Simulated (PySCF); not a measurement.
# Solver options tried on PS, part 3 of 4

PySCF 2.14.0; each run moves one setting of the base script, with the edits that it forces.

## (5) Damping 0.2

Variant 3 changes damping: none → 0.2.

The input, input.py:

```python
from pyscf import gto, dft
from pyscf.geomopt.geometric_solver import optimize

mol = gto.M(
    atom='P 0 0 0; S 0 0 1.937',
    basis='6-311g**',
    charge=0,
    spin=1,
    verbose=4,
)
mf = dft.UKS(mol, xc='b3lyp5')
mf.damp = 0.2
mf.diis_start_cycle = 8
mf.kernel()
g = mf.nuc_grad_method()
g.grid_response = True
mol_eq = optimize(g.as_scanner(), maxsteps=30)
print('optimised geometry (angstrom)')
print(mol_eq.tostring('raw'))
print('orbital energies (hartree):', [e[max(0, n-3):n+3].round(4) for e, n in zip(mf.mo_energy, mol.nelec)])
```

Started as:

```sh
$ OMP_NUM_THREADS=1 python input.py
```

Log:

```text
[... 23 set-up lines left out, the same as in an earlier log ...]
damping factor = 0.2
[... 2 set-up lines left out, the same as in an earlier log ...]
diis_start_cycle = 8
[... 28 set-up lines left out, the same as in an earlier log ...]
init E= -739.512000303657

[... the frontier-level lines of each cycle are left out ...]

cycle= 1 E= -739.421879833961  delta_E= 0.0901  |g|= 0.216  |ddm|= 1.17
cycle= 2 E= -739.325725138648  delta_E= 0.0962  |g|= 0.422  |ddm|= 0.549
cycle= 3 E= -739.139430619693  delta_E= 0.186  |g|= 0.663  |ddm|= 1.08
cycle= 4 E= -738.315006195922  delta_E= 0.824  |g|= 1.22  |ddm|= 1.82
cycle= 5 E= -737.174454822053  delta_E= 1.14  |g|= 1.65  |ddm|= 5.19
cycle= 6 E= -734.430430080608  delta_E= 2.74  |g|= 2.35  |ddm|=  6.5
cycle= 7 E= -732.874751640016  delta_E= 1.56  |g|= 2.73  |ddm|= 7.38
cycle= 8 E= -727.409814173412  delta_E= 5.46  |g|= 3.55  |ddm|= 8.72

cycle= 9 E= -725.510553473244  delta_E=  1.9  |g|= 4.06  |ddm|= 7.75
cycle= 10 E= -738.761807447235  delta_E= -13.3  |g|= 0.841  |ddm|= 4.69
cycle= 11 E= -738.852954948444  delta_E= -0.0911  |g|= 0.891  |ddm|= 3.17
cycle= 12 E= -739.442587273892  delta_E= -0.59  |g|= 0.0827  |ddm|= 0.79
cycle= 13 E= -739.444669892832  delta_E= -0.00208  |g|= 0.0428  |ddm|= 0.0871
cycle= 14 E= -739.445872217206  delta_E= -0.0012  |g|= 0.00557  |ddm|= 0.0394
cycle= 15 E= -739.445905363847  delta_E= -3.31e-05  |g|= 0.00296  |ddm|= 0.0109
cycle= 16 E= -739.445914464432  delta_E= -9.1e-06  |g|= 0.0015  |ddm|= 0.00503
cycle= 17 E= -739.445918701573  delta_E= -4.24e-06  |g|= 0.000916  |ddm|= 0.00361
cycle= 18 E= -739.445920884693  delta_E= -2.18e-06  |g|= 0.000215  |ddm|= 0.00331
cycle= 19 E= -739.445921221497  delta_E= -3.37e-07  |g|= 0.000102  |ddm|= 0.00127
cycle= 20 E= -739.445921332783  delta_E= -1.11e-07  |g|= 1.56e-05  |ddm|= 0.00115
cycle= 21 E= -739.445921333743  delta_E= -9.6e-10  |g|= 3.38e-06  |ddm|= 0.000109
Extra cycle  E= -739.445921333712  delta_E= 3.16e-11  |g|= 7.89e-06  |ddm|= 1.14e-05
converged SCF energy = -739.445921333712  <S^2> = 0.753663  2S+1 = 2.0036597
Create scanner for <class 'pyscf.grad.uks.Gradients'>
Create scanner for <class 'pyscf.dft.uks.UKS'>
input.py

Current date and time:

#|     Arguments passed to driver run_optimizer():      |#
logIni                    <dir>
maxiter                   30
----------------------------------------------------------
Custom engine selected.
Bonds will be generated from interatomic distances less than 1.20 times sum of covalent radii
6 internal coordinates being used (instead of 6 Cartesians)
Internal coordinate system (atoms numbered from 1):
Distance 1-2
Translation-X 1-2
Translation-Y 1-2
Translation-Z 1-2
Rotation-A 1-2
Rotation-B 1-2
Rotation-C 1-2
> ===== Optimization Info: ====
> Job type: Energy minimization
> Maximum number of optimization cycles: 30
> Initial / maximum trust radius (Angstrom): 0.100 / 0.300
> Convergence Criteria:
> Will converge when all 5 criteria are reached:
>  |Delta-E| < 1.00e-06
>  RMS-Grad  < 3.00e-04
>  Max-Grad  < 4.50e-04
>  RMS-Disp  < 1.20e-03
>  Max-Disp  < 1.80e-03
> === End Optimization Info ===

Geometry optimization cycle 1
Cartesian coordinates (Angstrom)
 Atom        New coordinates             dX        dY        dZ
   P   0.000000   0.000000   0.000000    0.000000  0.000000  0.000000
   S   0.000000   0.000000   1.937000    0.000000  0.000000  0.000000

WARN: Mole.unit (angstrom) is changed to Bohr

New geometry
   1 P      0.000000000000   0.000000000000   0.000000000000 AA    0.000000000000   0.000000000000   0.000000000000 Bohr
   2 S      0.000000000000   0.000000000000   1.937000000000 AA    0.000000000000   0.000000000000   3.660399503283 Bohr

******** <class 'pyscf.scf.hf.UKS_Scanner'> ********
method = UKS_Scanner
initial guess = minao
damping factor = 0.2
level_shift factor = 0
DIIS = <class 'pyscf.scf.diis.CDIIS'>
diis_start_cycle = 8
diis_space = 8
diis_damp = 0
SCF conv_tol = 1e-09
SCF conv_tol_grad = None
SCF max_cycles = 50
direct_scf = True
direct_scf_tol = 1e-13
number electrons alpha = 16  beta = 15
XC library pyscf.dft.libxc version 7.0.0
    S. Lehtola, C. Steigemann, M. J.T. Oliveira, and M. A.L. Marques.,  SoftwareX 7, 1–5 (2018)
XC functionals = b3lyp5
    P. A. M. Dirac.,  Math. Proc. Cambridge Philos. Soc. 26, 376 (1930)
    F. Bloch.,  Z. Phys. 57, 545 (1929)
    A. D. Becke.,  Phys. Rev. A 38, 3098 (1988)
    C. Lee, W. Yang, and R. G. Parr.,  Phys. Rev. B 37, 785 (1988)
    B. Miehlich, A. Savin, H. Stoll, and H. Preuss.,  Chem. Phys. Lett. 157, 200 (1989)
    S. H. Vosko, L. Wilk, and M. Nusair.,  Can. J. Phys. 58, 1200 (1980)
radial grids:
    Treutler-Ahlrichs [JCP 102, 346 (1995); DOI:10.1063/1.469408] (M4) radial grids

becke partition: Becke, JCP 88, 2547 (1988); DOI:10.1063/1.454033
pruning grids: <function nwchem_prune>
grids dens level: 3
symmetrized grids: False
atomic radii adjust function: <function treutler_atomic_radii_adjust>
small_rho_cutoff = 0
Set gradient conv threshold to 3.16228e-05
tot grids = 38064
init E= -739.445921333712
cycle= 1 E= -739.44592133342  delta_E= 2.92e-10  |g|= 2.23e-05  |ddm|= 2.84e-05
Extra cycle  E= -739.445921331062  delta_E= 2.36e-09  |g|= 6.33e-05  |ddm|= 8.02e-05
converged SCF energy = -739.445921331062  <S^2> = 0.75366323  2S+1 = 2.0036599

******** <class 'pyscf.grad.rhf.Gradients_Scanner'> for <class 'pyscf.scf.hf.UKS_Scanner'> ********
unit = Eh/Bohr
grid_response = True
--------------- UKS_Scanner gradients ---------------
         x                y                z
0 P    -0.0000000000    -0.0000000000    -0.0109342718
1 S     0.0000000000     0.0000000000     0.0109342718
----------------------------------------------
cycle 1: E = -739.445921331  dE = -739.446  norm(grad) = 0.0154634
Step    0 : Gradient = 1.093e-02/1.093e-02 (rms/max) Energy = -739.4459213311
Hessian Eigenvalues: 5.00000e-02 5.00000e-02 5.00000e-02 ... 5.00000e-02 5.00000e-02 4.29431e-01

Geometry optimization cycle 2
Cartesian coordinates (Angstrom)
 Atom        New coordinates             dX        dY        dZ
   P   0.000000   0.000000   0.006737    0.000000  0.000000  0.006737
   S  -0.000000  -0.000000   1.930263   -0.000000 -0.000000 -0.006737
New geometry
   1 P      0.000000000000   0.000000000000   0.006737022704 AA    0.000000000000   0.000000000000   0.012731127805 Bohr
   2 S     -0.000000000000  -0.000000000000   1.930262977297 AA   -0.000000000000  -0.000000000000   3.647668375478 Bohr

******** <class 'pyscf.scf.hf.UKS_Scanner'> ********
method = UKS_Scanner
initial guess = minao
damping factor = 0.2
level_shift factor = 0
DIIS = <class 'pyscf.scf.diis.CDIIS'>
diis_start_cycle = 8
diis_space = 8
diis_damp = 0
SCF conv_tol = 1e-09
SCF conv_tol_grad = None
SCF max_cycles = 50
direct_scf = True
direct_scf_tol = 1e-13
number electrons alpha = 16  beta = 15
XC library pyscf.dft.libxc version 7.0.0
    S. Lehtola, C. Steigemann, M. J.T. Oliveira, and M. A.L. Marques.,  SoftwareX 7, 1–5 (2018)
XC functionals = b3lyp5
    P. A. M. Dirac.,  Math. Proc. Cambridge Philos. Soc. 26, 376 (1930)
    F. Bloch.,  Z. Phys. 57, 545 (1929)
    A. D. Becke.,  Phys. Rev. A 38, 3098 (1988)
    C. Lee, W. Yang, and R. G. Parr.,  Phys. Rev. B 37, 785 (1988)
    B. Miehlich, A. Savin, H. Stoll, and H. Preuss.,  Chem. Phys. Lett. 157, 200 (1989)
    S. H. Vosko, L. Wilk, and M. Nusair.,  Can. J. Phys. 58, 1200 (1980)
radial grids:
    Treutler-Ahlrichs [JCP 102, 346 (1995); DOI:10.1063/1.469408] (M4) radial grids

becke partition: Becke, JCP 88, 2547 (1988); DOI:10.1063/1.454033
pruning grids: <function nwchem_prune>
grids dens level: 3
symmetrized grids: False
atomic radii adjust function: <function treutler_atomic_radii_adjust>
small_rho_cutoff = 0
Set gradient conv threshold to 3.16228e-05
tot grids = 38064
init E= -739.451792328997
cycle= 1 E= -739.446084021544  delta_E= 0.00571  |g|= 0.0054  |ddm|= 0.0169
cycle= 2 E= -739.446074206666  delta_E= 9.81e-06  |g|= 0.00689  |ddm|= 0.0124
cycle= 3 E= -739.445989681351  delta_E= 8.45e-05  |g|= 0.0132  |ddm|= 0.0187
cycle= 4 E= -739.44564234015  delta_E= 0.000347  |g|= 0.0263  |ddm|= 0.0371
cycle= 5 E= -739.444160271152  delta_E= 0.00148  |g|= 0.054  |ddm|= 0.0752
cycle= 6 E= -739.438613869059  delta_E= 0.00555  |g|= 0.106  |ddm|= 0.151
cycle= 7 E= -739.412415788695  delta_E= 0.0262  |g|= 0.225  |ddm|= 0.307
cycle= 8 E= -739.270618342947  delta_E= 0.142  |g|= 0.506  |ddm|= 0.727
cycle= 9 E= -738.222459406367  delta_E= 1.05  |g|= 1.27  |ddm|= 1.73
cycle= 10 E= -739.444792679592  delta_E= -1.22  |g|= 0.0496  |ddm|= 1.31
cycle= 11 E= -739.445845062483  delta_E= -0.00105  |g|= 0.0223  |ddm|= 0.0989
cycle= 12 E= -739.446087260544  delta_E= -0.000242  |g|= 0.00446  |ddm|= 0.0202
cycle= 13 E= -739.446102657943  delta_E= -1.54e-05  |g|= 0.00139  |ddm|= 0.00628
cycle= 14 E= -739.446104231692  delta_E= -1.57e-06  |g|= 0.000316  |ddm|= 0.00168
cycle= 15 E= -739.446104706114  delta_E= -4.74e-07  |g|= 0.000177  |ddm|= 0.00116
cycle= 16 E= -739.446104998805  delta_E= -2.93e-07  |g|= 0.000104  |ddm|= 0.00134
cycle= 17 E= -739.446105055284  delta_E= -5.65e-08  |g|= 5.72e-05  |ddm|= 0.00073
cycle= 18 E= -739.44610505938  delta_E= -4.1e-09  |g|= 8.96e-06  |ddm|= 0.000131
cycle= 19 E= -739.446105059776  delta_E= -3.96e-10  |g|= 9.4e-07  |ddm|= 5.8e-05
Extra cycle  E= -739.446105059777  delta_E= -6.82e-13  |g|= 1.38e-06  |ddm|= 2.73e-06
converged SCF energy = -739.446105059777  <S^2> = 0.75350426  2S+1 = 2.0035012

******** <class 'pyscf.grad.rhf.Gradients_Scanner'> for <class 'pyscf.scf.hf.UKS_Scanner'> ********
unit = Eh/Bohr
grid_response = True
--------------- UKS_Scanner gradients ---------------
         x                y                z
0 P    -0.0000000000     0.0000000000    -0.0034168652
1 S     0.0000000000    -0.0000000000     0.0034168652
----------------------------------------------
cycle 2: E = -739.44610506  dE = -0.000183729  norm(grad) = 0.00483218
Step    1 : Displace = 6.737e-03/6.737e-03 (rms/max) Trust = 1.000e-01 (=) Grad = 3.417e-03/3.417e-03 (rms/max) E (change) = -739.4461050598 (-1.837e-04) Quality = 1.320
Hessian Eigenvalues: 5.00000e-02 5.00000e-02 5.00000e-02 ... 5.00000e-02 5.00000e-02 2.95237e-01

Geometry optimization cycle 3
Cartesian coordinates (Angstrom)
 Atom        New coordinates             dX        dY        dZ
   P   0.000000   0.000000   0.009799    0.000000 -0.000000  0.003062
   S  -0.000000  -0.000000   1.927201   -0.000000  0.000000 -0.003062
New geometry
   1 P      0.000000000000   0.000000000000   0.009799182205 AA    0.000000000000   0.000000000000   0.018517770612 Bohr
   2 S     -0.000000000000  -0.000000000000   1.927200817796 AA   -0.000000000000  -0.000000000000   3.641881732672 Bohr

******** <class 'pyscf.scf.hf.UKS_Scanner'> ********
method = UKS_Scanner
initial guess = minao
damping factor = 0.2
level_shift factor = 0
DIIS = <class 'pyscf.scf.diis.CDIIS'>
diis_start_cycle = 8
diis_space = 8
diis_damp = 0
SCF conv_tol = 1e-09
SCF conv_tol_grad = None
SCF max_cycles = 50
direct_scf = True
direct_scf_tol = 1e-13
number electrons alpha = 16  beta = 15
XC library pyscf.dft.libxc version 7.0.0
    S. Lehtola, C. Steigemann, M. J.T. Oliveira, and M. A.L. Marques.,  SoftwareX 7, 1–5 (2018)
XC functionals = b3lyp5
    P. A. M. Dirac.,  Math. Proc. Cambridge Philos. Soc. 26, 376 (1930)
    F. Bloch.,  Z. Phys. 57, 545 (1929)
    A. D. Becke.,  Phys. Rev. A 38, 3098 (1988)
    C. Lee, W. Yang, and R. G. Parr.,  Phys. Rev. B 37, 785 (1988)
    B. Miehlich, A. Savin, H. Stoll, and H. Preuss.,  Chem. Phys. Lett. 157, 200 (1989)
    S. H. Vosko, L. Wilk, and M. Nusair.,  Can. J. Phys. 58, 1200 (1980)
radial grids:
    Treutler-Ahlrichs [JCP 102, 346 (1995); DOI:10.1063/1.469408] (M4) radial grids

becke partition: Becke, JCP 88, 2547 (1988); DOI:10.1063/1.454033
pruning grids: <function nwchem_prune>
grids dens level: 3
symmetrized grids: False
atomic radii adjust function: <function treutler_atomic_radii_adjust>
small_rho_cutoff = 0
Set gradient conv threshold to 3.16228e-05
tot grids = 38064
init E= -739.448705605335
cycle= 1 E= -739.446119432172  delta_E= 0.00259  |g|= 0.00251  |ddm|= 0.00779
cycle= 2 E= -739.446116939124  delta_E= 2.49e-06  |g|= 0.00329  |ddm|= 0.00583
cycle= 3 E= -739.44609805771  delta_E= 1.89e-05  |g|= 0.00626  |ddm|= 0.00892
cycle= 4 E= -739.446021291409  delta_E= 7.68e-05  |g|= 0.0124  |ddm|= 0.0176
cycle= 5 E= -739.445706986763  delta_E= 0.000314  |g|= 0.025  |ddm|= 0.0352
cycle= 6 E= -739.444495577163  delta_E= 0.00121  |g|= 0.0494  |ddm|= 0.0703
cycle= 7 E= -739.43927140781  delta_E= 0.00522  |g|= 0.102  |ddm|= 0.141
cycle= 8 E= -739.402356626772  delta_E= 0.0369  |g|= 0.255  |ddm|= 0.344
cycle= 9 E= -739.057861786249  delta_E= 0.344  |g|= 0.749  |ddm|= 0.928
cycle= 10 E= -739.445992245458  delta_E= -0.388  |g|= 0.0154  |ddm|= 0.699
cycle= 11 E= -739.446096201802  delta_E= -0.000104  |g|= 0.00688  |ddm|= 0.0293
cycle= 12 E= -739.446122293361  delta_E= -2.61e-05  |g|= 0.0013  |ddm|= 0.00661
cycle= 13 E= -739.446123674848  delta_E= -1.38e-06  |g|= 0.000358  |ddm|= 0.00199
cycle= 14 E= -739.446123835062  delta_E= -1.6e-07  |g|= 0.000129  |ddm|= 0.000575
cycle= 15 E= -739.446123916782  delta_E= -8.17e-08  |g|= 6.59e-05  |ddm|= 0.000512
cycle= 16 E= -739.44612395908  delta_E= -4.23e-08  |g|= 2.5e-05  |ddm|= 0.00054
cycle= 17 E= -739.44612396451  delta_E= -5.43e-09  |g|= 1.25e-05  |ddm|= 0.000219
cycle= 18 E= -739.446123964902  delta_E= -3.92e-10  |g|= 2.65e-06  |ddm|= 5.47e-05
Extra cycle  E= -739.446123964878  delta_E= 2.43e-11  |g|= 7.09e-06  |ddm|= 9.66e-06
converged SCF energy = -739.446123964878  <S^2> = 0.75343851  2S+1 = 2.0034356

******** <class 'pyscf.grad.rhf.Gradients_Scanner'> for <class 'pyscf.scf.hf.UKS_Scanner'> ********
unit = Eh/Bohr
grid_response = True
--------------- UKS_Scanner gradients ---------------
         x                y                z
0 P    -0.0000000000     0.0000000000     0.0001674130
1 S     0.0000000000    -0.0000000000    -0.0001674130
----------------------------------------------
cycle 3: E = -739.446123965  dE = -1.89051e-05  norm(grad) = 0.000236758
Step    2 : Displace = 3.062e-03/3.062e-03 (rms/max) Trust = 1.414e-01 (+) Grad = 1.674e-04/1.674e-04 (rms/max) E (change) = -739.4461239649 (-1.891e-05) Quality = 0.956
Hessian Eigenvalues: 5.00000e-02 5.00000e-02 5.00000e-02 ... 5.00000e-02 5.00000e-02 3.09703e-01

Geometry optimization cycle 4
Cartesian coordinates (Angstrom)
 Atom        New coordinates             dX        dY        dZ
   P   0.000000  -0.000000   0.009656    0.000000 -0.000000 -0.000143
   S  -0.000000   0.000000   1.927344   -0.000000  0.000000  0.000143
New geometry
   1 P      0.000000000000  -0.000000000000   0.009656156081 AA    0.000000000000  -0.000000000000   0.018247490409 Bohr
   2 S     -0.000000000000   0.000000000000   1.927343843920 AA   -0.000000000000   0.000000000000   3.642152012876 Bohr

******** <class 'pyscf.scf.hf.UKS_Scanner'> ********
method = UKS_Scanner
initial guess = minao
damping factor = 0.2
level_shift factor = 0
DIIS = <class 'pyscf.scf.diis.CDIIS'>
diis_start_cycle = 8
diis_space = 8
diis_damp = 0
SCF conv_tol = 1e-09
SCF conv_tol_grad = None
SCF max_cycles = 50
direct_scf = True
direct_scf_tol = 1e-13
number electrons alpha = 16  beta = 15
XC library pyscf.dft.libxc version 7.0.0
    S. Lehtola, C. Steigemann, M. J.T. Oliveira, and M. A.L. Marques.,  SoftwareX 7, 1–5 (2018)
XC functionals = b3lyp5
    P. A. M. Dirac.,  Math. Proc. Cambridge Philos. Soc. 26, 376 (1930)
    F. Bloch.,  Z. Phys. 57, 545 (1929)
    A. D. Becke.,  Phys. Rev. A 38, 3098 (1988)
    C. Lee, W. Yang, and R. G. Parr.,  Phys. Rev. B 37, 785 (1988)
    B. Miehlich, A. Savin, H. Stoll, and H. Preuss.,  Chem. Phys. Lett. 157, 200 (1989)
    S. H. Vosko, L. Wilk, and M. Nusair.,  Can. J. Phys. 58, 1200 (1980)
radial grids:
    Treutler-Ahlrichs [JCP 102, 346 (1995); DOI:10.1063/1.469408] (M4) radial grids

becke partition: Becke, JCP 88, 2547 (1988); DOI:10.1063/1.454033
pruning grids: <function nwchem_prune>
grids dens level: 3
symmetrized grids: False
atomic radii adjust function: <function treutler_atomic_radii_adjust>
small_rho_cutoff = 0
Set gradient conv threshold to 3.16228e-05
tot grids = 38064
init E= -739.446004029008
cycle= 1 E= -739.446123997689  delta_E= -0.00012  |g|= 0.00013  |ddm|= 0.00037
cycle= 2 E= -739.446123985704  delta_E= 1.2e-08  |g|= 0.000192  |ddm|= 0.000319
cycle= 3 E= -739.446123918277  delta_E= 6.74e-08  |g|= 0.000372  |ddm|= 0.000528
cycle= 4 E= -739.446123643433  delta_E= 2.75e-07  |g|= 0.000742  |ddm|= 0.00105
cycle= 5 E= -739.446122540254  delta_E= 1.1e-06  |g|= 0.00149  |ddm|= 0.0021
cycle= 6 E= -739.446118100422  delta_E= 4.44e-06  |g|= 0.00298  |ddm|= 0.0042
cycle= 7 E= -739.446100356821  delta_E= 1.77e-05  |g|= 0.00596  |ddm|= 0.00842
cycle= 8 E= -739.445942882176  delta_E= 0.000157  |g|= 0.0165  |ddm|= 0.0211
cycle= 9 E= -739.444784740738  delta_E= 0.00116  |g|= 0.0448  |ddm|= 0.058
cycle= 10 E= -739.446124007701  delta_E= -0.00134  |g|= 6.37e-05  |ddm|= 0.0424
cycle= 11 E= -739.446124008819  delta_E= -1.12e-09  |g|= 3.81e-05  |ddm|= 0.000124
cycle= 12 E= -739.446124009775  delta_E= -9.56e-10  |g|= 4.79e-06  |ddm|= 3.72e-05
Extra cycle  E= -739.446124009728  delta_E= 4.73e-11  |g|= 1e-05  |ddm|= 1.61e-05
converged SCF energy = -739.446124009728  <S^2> = 0.75344136  2S+1 = 2.0034384

******** <class 'pyscf.grad.rhf.Gradients_Scanner'> for <class 'pyscf.scf.hf.UKS_Scanner'> ********
unit = Eh/Bohr
grid_response = True
--------------- UKS_Scanner gradients ---------------
         x                y                z
0 P    -0.0000000000     0.0000000000    -0.0000019927
1 S     0.0000000000    -0.0000000000     0.0000019927
----------------------------------------------
cycle 4: E = -739.44612401  dE = -4.48505e-08  norm(grad) = 2.81811e-06
Step    3 : Displace = 1.430e-04/1.430e-04 (rms/max) Trust = 2.000e-01 (+) Grad = 1.993e-06/1.993e-06 (rms/max) E (change) = -739.4461240097 (-4.485e-08) Quality = 0.991
Hessian Eigenvalues: 5.00000e-02 5.00000e-02 5.00000e-02 ... 5.00000e-02 5.00000e-02 3.09703e-01
Converged! =D

    #| If this code has benefited your research, please support us by citing: |#
    #| Wang, L.-P.; Song, C.C. (2016) "Geometry optimization made simple with |#
    #| translation and rotation coordinates", J. Chem, Phys. 144, 214108.     |#
    #|                                     |#
optimised geometry (angstrom)
P           0.00000000       -0.00000000        0.00965616
S          -0.00000000        0.00000000        1.92734384
orbital energies (hartree): [array([-0.3396, -0.3298, -0.2044, -0.1453,  0.0075,  0.1303]), array([-0.3391, -0.3256, -0.304 , -0.1364, -0.1102,  0.0145])]
```

Wall time 21 s (1 thread of Arm Neoverse V1, shared host); peak memory 0.31 GiB.

This run: at the starting geometry E(SCF) = -739.445921 Eh (no change), 21 cycles, ⟨S²⟩ = 0.754, optimised bond 1.918 Å in 4 steps; the optimisation lowers the energy by 0.006 eV.

The script also starts DIIS later, which adds to the count of cycles.

Along the way:

| step | energy from step 1 (hartree) |
| --- | --- |
| 1 | 0.000000 |
| 2 | -0.000184 |
| 3 | -0.000203 |
| 4 | -0.000203 |

The bond:

| bond | before (Å) | after (Å) | change (Å) |
| --- | --- | --- | --- |
| P1–S2 | 1.937 | 1.918 | -0.019 |

(Continued in part 4 of 4.)
